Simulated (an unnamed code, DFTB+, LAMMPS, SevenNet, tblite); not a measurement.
# Diamond-structure Si, vacancy formation energy

Reference value: 3.6 eV (measured, not corrected to a static lattice, monovacancy; as tabulated in Garrity and Choudhary (2023), arXiv:2112.11585).

```
level (code)                     value (eV)  difference (eV)
-------------------------------  ----------  ---------------
Tersoff Si.tersoff (LAMMPS)            2.81            -0.79
Tersoff Si.tersoff.mod (LAMMPS)        2.82            -0.78
DFTB cp2k-nonscc (DFTB+)               3.91            +0.31
GFN1-xTB (tblite)                      2.12            -1.48
SevenNet-l3i5                          2.19            -1.41
PBE (unnamed code)                           3.63           +0.030
r²SCAN (unnamed code)                        4.08            +0.48
```

Leaving aside Tersoff Si.tersoff (such potentials are often fitted to it), Tersoff Si.tersoff.mod (such potentials are often fitted to it): Once the reference is moved by up to 0.20 eV (a margin picked here for doubts on the reference and the settings, and for temperature and zero-point motion) and values within 0.033 eV count as equal, the nearest can be PBE (+0.030 eV) or DFTB cp2k-nonscc (+0.31 eV). Farthest off among them: GFN1-xTB (-1.48 eV) and SevenNet-l3i5 (-1.41 eV), too close to rank with GFN1-xTB run at the zone centre of a 64-site cell.

Sites in the supercell: Tersoff Si.tersoff 216, Tersoff Si.tersoff.mod 216, DFTB cp2k-nonscc 64, GFN1-xTB 64, SevenNet-l3i5 64, PBE 64, r²SCAN 64. DFTB cp2k-nonscc: this tight-binding set is not self-consistent in the charges. GFN1-xTB: the method was fitted mainly to molecules. GFN1-xTB: the run uses a supercell at the zone centre in place of a k mesh. PBE, r²SCAN: the vacancy kept its full tetrahedral symmetry, so the Jahn–Teller distortion that lowers its energy is missing, and the cell size is not converged. Each level is taken at its own relaxed cell. The unnamed code's density-functional and Hartree–Fock values are scalar-relativistic unless marked +SOC, with PAW data made under PBE.

Empirical potentials (Tersoff Si.tersoff, Tersoff Si.tersoff.mod) are fitted to chosen data: where that held the value shown, agreement is built in, and what lay outside the fit can be far off. SevenNet-l3i5 is a machine-learned potential trained on PBE and PBE+U data, so the PBE row is its natural comparison: here it gives 2.19 eV against 3.63 eV.

Differences are worked out from the printed values.

The unnamed code is a first-principles code.
